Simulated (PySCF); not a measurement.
C2H7N, charge -1, doublet, at the geometry of the source list (a state made from the parent by changing its charge; the spin is typed, not shown lowest) (in this run its highest filled SCF level lies above zero, so its values depend strongly on the basis, on diffuse functions most of all); SVWN5/STO-3G run with PySCF.

PySCF was given this input:
```python
from pyscf import gto, scf, dft

mol = gto.Mole()
mol.atom = '''
    C     1.04930000    0.47290000   -0.01710000
    C    -0.08340000   -0.53590000   -0.15270000
    N    -1.36590000    0.14560000   -0.05470000
    H     2.01030000   -0.01720000   -0.14770000
    H     0.93970000    1.24960000   -0.76830000
    H     1.02580000    0.93820000    0.96610000
    H     0.04450000   -1.33070000    0.60370000
    H    -0.04180000   -1.00560000   -1.13970000
    H    -2.12890000   -0.51750000   -0.13890000
    H    -1.44980000    0.60060000    0.84920000
'''
mol.basis = 'sto-3g'
mol.charge = -1
mol.spin = 1
mol.verbose = 4
mol.build()

mf = dft.UKS(mol)
mf.xc = 'lda,vwn'
mf.kernel()
mf.analyze()
```

It wrote (shortened):

```
PySCF version 2.14.0

[INPUT] verbose = 4
[INPUT] num. atoms = 10
[INPUT] num. electrons = 27
[INPUT] charge = -1
[INPUT] spin (= nelec alpha-beta = 2S) = 1
[INPUT] symmetry False subgroup None
[INPUT] Mole.unit = angstrom
[INPUT] Symbol           X                Y                Z      unit          X                Y                Z       unit  Magmom
[INPUT]  1 C      1.049300000000   0.472900000000  -0.017100000000 AA    1.982889622506   0.893651484307  -0.032314316730 Bohr   0.0
[INPUT]  2 C     -0.083400000000  -0.535900000000  -0.152700000000 AA   -0.157603158789  -1.012704230154  -0.288561179221 Bohr   0.0
[INPUT]  3 N     -1.365900000000   0.145600000000  -0.054700000000 AA   -2.581176913543   0.275144123737  -0.103368019014 Bohr   0.0
[INPUT]  4 H      2.010300000000  -0.017200000000  -0.147700000000 AA    3.798916428213  -0.032503289343  -0.279112548598 Bohr   0.0
[INPUT]  5 H      0.939700000000   1.249600000000  -0.768300000000 AA    1.775775639254   2.361401765257  -1.451876581503 Bohr   0.0
[INPUT]  6 H      1.025800000000   0.938200000000   0.966100000000 AA    1.938481058579   1.772941050067   1.825664408942 Bohr   0.0
[INPUT]  7 H      0.044500000000  -1.330700000000   0.603700000000 AA    0.084092812543  -2.514658553959   1.140827661400 Bohr   0.0
[INPUT]  8 H     -0.041800000000  -1.005600000000  -1.139700000000 AA   -0.078990552007  -1.900308590863  -2.153720864167 Bohr   0.0
[INPUT]  9 H     -2.128900000000  -0.517500000000  -0.138900000000 AA   -4.023037946587  -0.977933269462  -0.262482958702 Bohr   0.0
[INPUT] 10 H     -1.449800000000   0.600600000000   0.849200000000 AA   -2.739724935394   1.134969510414   1.604755424981 Bohr   0.0

nuclear repulsion = 83.2504627005001
number of shells = 16
number of NR pGTOs = 66
number of NR cGTOs = 22
basis = sto-3g
ecp = {}

******** <class 'pyscf.dft.uks.UKS'> ********
method = UKS
initial guess = minao
damping factor = 0
level_shift factor = 0
DIIS = <class 'pyscf.scf.diis.CDIIS'>
diis_start_cycle = 1
diis_space = 8
diis_damp = 0
SCF conv_tol = 1e-09
SCF conv_tol_grad = None
SCF max_cycles = 50
direct_scf = True
direct_scf_tol = 1e-13
number electrons alpha = 14  beta = 13
XC library pyscf.dft.libxc version 7.1.2
    S. Lehtola, C. Steigemann, M. J. T. Oliveira, and M. A. L. Marques,  SoftwareX 7, 1–5 (2018)
XC functionals = lda,vwn
    P. A. M. Dirac,  Math. Proc. Cambridge Philos. Soc. 26, 376 (1930)
    F. Bloch,  Z. Phys. 57, 545 (1929)
    S. H. Vosko, L. Wilk, and M. Nusair,  Can. J. Phys. 58, 1200 (1980)
radial grids:
    Treutler-Ahlrichs [JCP 102, 346 (1995); DOI:10.1063/1.469408] (M4) radial grids

becke partition: Becke, JCP 88, 2547 (1988); DOI:10.1063/1.454033
pruning grids: <function nwchem_prune>
grids dens level: 3
symmetrized grids: False
atomic radii adjust function: <function treutler_atomic_radii_adjust>
small_rho_cutoff = 0
Set gradient conv threshold to 3.16228e-05
tot grids = 110800
init E= -132.292076462176

cycle= 1 E= -131.576985242078  delta_E= 0.715  |g|=  0.5  |ddm|= 3.33
cycle= 2 E= -131.405902501783  delta_E= 0.171  |g|= 0.682  |ddm|= 3.97
cycle= 3 E= -131.697184904272  delta_E= -0.291  |g|= 0.236  |ddm|= 3.81
cycle= 4 E= -131.749239318854  delta_E= -0.0521  |g|= 0.105  |ddm|= 2.41
cycle= 5 E= -131.760095427024  delta_E= -0.0109  |g|= 0.0314  |ddm|= 1.31
cycle= 6 E= -131.761003551139  delta_E= -0.000908  |g|= 0.0162  |ddm|= 0.807
cycle= 7 E= -131.761410206653  delta_E= -0.000407  |g|= 0.00302  |ddm|= 0.376
cycle= 8 E= -131.761421777996  delta_E= -1.16e-05  |g|= 0.00111  |ddm|= 0.0527
cycle= 9 E= -131.761422797339  delta_E= -1.02e-06  |g|= 0.000455  |ddm|= 0.0096
cycle= 10 E= -131.761423010144  delta_E= -2.13e-07  |g|= 0.000128  |ddm|= 0.00527
cycle= 11 E= -131.761423026665  delta_E= -1.65e-08  |g|= 3.29e-05  |ddm|= 0.00158
cycle= 12 E= -131.761423028561  delta_E= -1.9e-09  |g|= 9.8e-06  |ddm|= 0.000574
cycle= 13 E= -131.761423028697  delta_E= -1.36e-10  |g|= 2.2e-06  |ddm|= 0.000103
Extra cycle  E= -131.761423028685  delta_E= 1.24e-11  |g|= 3.79e-06  |ddm|= 5.87e-05
converged SCF energy = -131.761423028685  <S^2> = 0.75053333  2S+1 = 2.0005333
**** SCF Summaries ****
Total Energy =                        -131.761423028684760
Nuclear Repulsion Energy =              83.250462700500108
One-electron Energy =                 -352.153289724003571
Two-electron Energy =                  137.141403994818688
Two-electron Coulomb Energy =          156.878382812901975
DFT Exchange-Correlation Energy =      -19.736978818083298
**** MO energy ****
                             alpha | beta                alpha | beta
MO #1   energy= -13.2135030943415  | -13.2034017972916  occ= 1 | 1
MO #2   energy= -9.26970210073631  | -9.26687026408664  occ= 1 | 1
MO #3   energy= -9.25414556336906  | -9.24821718354867  occ= 1 | 1
MO #4   energy= -0.425171813939775 | -0.410709282312759 occ= 1 | 1
MO #5   energy= -0.321749689907118 | -0.311502466130178 occ= 1 | 1
MO #6   energy= -0.206670314313458 | -0.197075534521635 occ= 1 | 1
MO #7   energy= -0.0876614499174947 | -0.0793655584297213 occ= 1 | 1
MO #8   energy= -0.0712867182500739 | -0.0566994041997667 occ= 1 | 1
MO #9   energy= -0.0396471465599114 | -0.0288509270750651 occ= 1 | 1
MO #10  energy= 0.0126035377784459 | 0.0227250673018526 occ= 1 | 1
MO #11  energy= 0.0311834424633748 | 0.042605486549423  occ= 1 | 1
MO #12  energy= 0.0419785980820347 | 0.0545954728456576 occ= 1 | 1
MO #13  energy= 0.245486785827716  | 0.255194089343877  occ= 1 | 1
MO #14  energy= 0.626316809374459  | 0.645941605670295  occ= 1 | 0
MO #15  energy= 0.637724729684122  | 0.655056028267055  occ= 0 | 0
MO #16  energy= 0.670824334686231  | 0.682425731525864  occ= 0 | 0
MO #17  energy= 0.690973556511229  | 0.706658371878683  occ= 0 | 0
MO #18  energy= 0.710130473608651  | 0.723241052694372  occ= 0 | 0
MO #19  energy= 0.743581461932074  | 0.759727558297947  occ= 0 | 0
MO #20  energy= 0.761910412200617  | 0.783818444280902  occ= 0 | 0
MO #21  energy= 0.766626861017502  | 0.785511899197369  occ= 0 | 0
MO #22  energy= 0.784053526862801  | 0.797723240206978  occ= 0 | 0

To work with the spin densities directly, `use mulliken_meta_spin()` only printing them here.

 ** Mulliken spin pop alpha/beta on meta-lowdin orthogonal AOs **
 ** Mulliken Spin Density (per AO)  **
spin_pop of  0 C 1s       -0.00000
spin_pop of  0 C 2s        0.00048
spin_pop of  0 C 2px       0.04380
spin_pop of  0 C 2py       0.04841
spin_pop of  0 C 2pz       0.00047
spin_pop of  1 C 1s       -0.00001
spin_pop of  1 C 2s        0.00346
spin_pop of  1 C 2px       0.09852
spin_pop of  1 C 2py       0.11138
spin_pop of  1 C 2pz       0.00237
spin_pop of  2 N 1s        0.00009
spin_pop of  2 N 2s        0.19055
spin_pop of  2 N 2px      -0.00529
spin_pop of  2 N 2py       0.04579
spin_pop of  2 N 2pz       0.01672
spin_pop of  3 H 1s        0.14816
spin_pop of  4 H 1s        0.03028
spin_pop of  5 H 1s        0.00775
spin_pop of  6 H 1s        0.05346
spin_pop of  7 H 1s        0.01855
spin_pop of  8 H 1s        0.13498
spin_pop of  9 H 1s        0.05007
 ** Mulliken Spin Density (per atom)  **
spin density of  0 C =      0.09316
spin density of  1 C =      0.21572
spin density of  2 N =      0.24787
spin density of  3 H =      0.14816
spin density of  4 H =      0.03028
spin density of  5 H =      0.00775
spin density of  6 H =      0.05346
spin density of  7 H =      0.01855
spin density of  8 H =      0.13498
spin density of  9 H =      0.05007
 ** Mulliken pop alpha/beta on meta-lowdin orthogonal AOs **
 ** Mulliken pop       alpha | beta **
pop of  0 C 1s        0.99964 | 0.99965
pop of  0 C 2s        0.50139 | 0.50090
pop of  0 C 2px       0.57426 | 0.53046
pop of  0 C 2py       0.56717 | 0.51876
pop of  0 C 2pz       0.50990 | 0.50943
pop of  1 C 1s        0.99965 | 0.99966
pop of  1 C 2s        0.49876 | 0.49530
pop of  1 C 2px       0.56485 | 0.46633
pop of  1 C 2py       0.59274 | 0.48136
pop of  1 C 2pz       0.50561 | 0.50324
pop of  2 N 1s        0.99991 | 0.99982
pop of  2 N 2s        0.86369 | 0.67314
pop of  2 N 2px       0.52603 | 0.53131
pop of  2 N 2py       0.73060 | 0.68481
pop of  2 N 2pz       0.71214 | 0.69542
pop of  3 H 1s        0.62097 | 0.47281
pop of  4 H 1s        0.52185 | 0.49157
pop of  5 H 1s        0.50668 | 0.49893
pop of  6 H 1s        0.56475 | 0.51129
pop of  7 H 1s        0.52569 | 0.50714
pop of  8 H 1s        0.59212 | 0.45714
pop of  9 H 1s        0.52157 | 0.47150
In total            14.00000 | 13.00000
 ** Mulliken atomic charges   ( Nelec_alpha | Nelec_beta ) **
charge of  0C =     -0.21157  (     3.15236      3.05921 )
charge of  1C =     -0.10751  (     3.16162      2.94590 )
charge of  2N =     -0.41689  (     3.83238      3.58451 )
charge of  3H =     -0.09378  (     0.62097      0.47281 )
charge of  4H =     -0.01342  (     0.52185      0.49157 )
charge of  5H =     -0.00562  (     0.50668      0.49893 )
charge of  6H =     -0.07605  (     0.56475      0.51129 )
charge of  7H =     -0.03282  (     0.52569      0.50714 )
charge of  8H =     -0.04927  (     0.59212      0.45714 )
charge of  9H =      0.00693  (     0.52157      0.47150 )

WARN: System has nonzero charge -1; the dipole moment is origin-dependent.
Location of origin: [0. 0. 0.]

Dipole moment(X, Y, Z, Debye):  0.98473, -0.04089,  0.91971
```
